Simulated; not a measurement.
# SiNH (singlet): inputs that go wrong at distance Si1–N2 = 1.421 Å

3 inputs are run for SiNH (singlet) as typed; the log has to tell whether the result can be used and what must change.

The runs use an electronic-structure code, Gaussian basis; the settings change from run to run.

19 further runs of the same task are left out: 18 that didn't finish, 1 set aside as unsound or not needed.

### 1 What is computed

The geometry derives from a PBE0/def2-TZVP stationary point (not a proven minimum). One bond is set to the value named and the two fragments are kept rigid.

3 atoms, charge 0, spin multiplicity 1.

Atoms are counted from 1 here; the program's logs count them from 0.

Bond lengths: Si1–N2 1.421 Å, N2–H3 1.000 Å. Angles: Si1–N2–H3 180.0°.

### 2 Attempt 1

Contents of in.yaml:

```yaml
crystal:
  periodic: [false, false, false]
  atoms:
    - {symbol: Si, position_ang: [0.000000, 0.000000, 1.280539]}
    - {symbol: N, position_ang: [0.000000, 0.000000, -0.140461]}
    - {symbol: H, position_ang: [0.000000, 0.000000, -1.140077]}
basis:
  gaussian: {orbitals: 6-31G}
hamiltonian: {xc: pbe0}
correlation: {method: fic_mrcisd_q, electrons: all, active_space: {window: {electrons: 2, orbitals: 2}}}
accuracy: high
```

Command:

```
> dft run in.yaml --threads 1 --pin off --events-out ev --progress --plain --max-ram 2393MiB
```

What it wrote:

```text
Error: invalid value for `correlation.active_space`: it starts from restricted Hartree–Fock orbitals; set hamiltonian.xc: hf without magnetization.spin_polarized
```

Run time: 0.07 s. Hardware: 1 thread of AMD EPYC, shared host.

**Diagnosis.** The run was refused. An active space is asked on a functional's orbitals. To mend it, start from Hartree-Fock.

### 3 Attempt 2

Contents of in.yaml:

```yaml
crystal:
  periodic: [false, false, false]
  atoms:
    - {symbol: Si, position_ang: [0.000000, 0.000000, 1.280539]}
    - {symbol: N, position_ang: [0.000000, 0.000000, -0.140461]}
    - {symbol: H, position_ang: [0.000000, 0.000000, -1.140077]}
basis:
  gaussian: {orbitals: cc-pVTZ}
hamiltonian: {xc: pbe0}
correlation: {method: fic_mrcisd_q, electrons: valence, active_space: {window: {electrons: 2, orbitals: 2}}}
```

Launched as before.

What it wrote:

```text
Error: invalid value for `correlation.active_space`: it starts from restricted Hartree–Fock orbitals; set hamiltonian.xc: hf without magnetization.spin_polarized
```

Wall time 0.07 s (1 thread of AMD EPYC, shared host).

What is wrong: The run was refused. An active space is asked on a functional's orbitals. Cure: start from Hartree-Fock.

### 4 Attempt 3

Contents of in.yaml:

```yaml
crystal:
  periodic: [false, false, false]
  atoms:
    - {symbol: Si, position_ang: [0.000000, 0.000000, 1.280539]}
    - {symbol: N, position_ang: [0.000000, 0.000000, -0.140461]}
    - {symbol: H, position_ang: [0.000000, 0.000000, -1.140077]}
basis:
  gaussian: {orbitals: 6-31G}
magnetization: {spin_polarized: false, initial_magnetization: 4}
correlation: {method: bccd, electrons: all}
scf: {omitted_lower_state_checks: [cluster_reference]}
```

The command is unchanged.

What it wrote, cut to the lines that bear on the results:

```text
Functional definition: HF
  name "HF"
  cite "Fock, Z. Phys. 61, 126 (1930) doi:10.1007/BF01340294"
  parent pbe
[...]
307 factors; integrals over basis functions are off by at most 2.3e-4 eV
[...]
mean field -9349.31762167 eV, -343.5810854012 hartree, gradient 3.6e-6 eV, S^2 6.000000; 2 other end points of the search recorded, 0 dependent functions left out
reference -9349.31762167 eV, -343.5810854012 hartree; 13, 9 occupied and 11, 15 virtual orbitals, 307 factors
second order -2.49450390 eV of doubles, -0.05171267 eV of singles
cycle   1  -2.79540140 eV  change   -2.5e-1 eV  update   4.4e-2
[...]
cycle   9  -2.92394434 eV  change   -5.0e-6 eV  update   9.5e-6
Total energy: -9352.24156601 eV, -343.6885383739 hartree
Checks for a lower state left out: cluster_reference
```

It took 3.1 s on 1 thread of AMD EPYC, shared host.

**Diagnosis.** The run converged, which proves nothing about the input. Far too many unpaired electrons are asked for. Its energy belongs to the state of multiplicity 5, not to the singlet that was meant. Cure: set initial_magnetization to that of the wanted state.

### 5 Summary

```csv
attempt,level,ended,cause,time
1,"MRCISD+Q(2,2)/6-31G",refused,an active space is asked on a functional's orbitals,0.07 s
2,"MRCISD+Q(2,2)/cc-pVTZ",refused,an active space is asked on a functional's orbitals,0.07 s
3,BCCD on ROHF/6-31G,converged,far too many unpaired electrons are asked for,3.1 s
```

2 refused, 1 converged. The input that converges on a wrong geometry or spin is the dangerous one: no error points at it, so geometry and ⟨S²⟩ have to be checked.
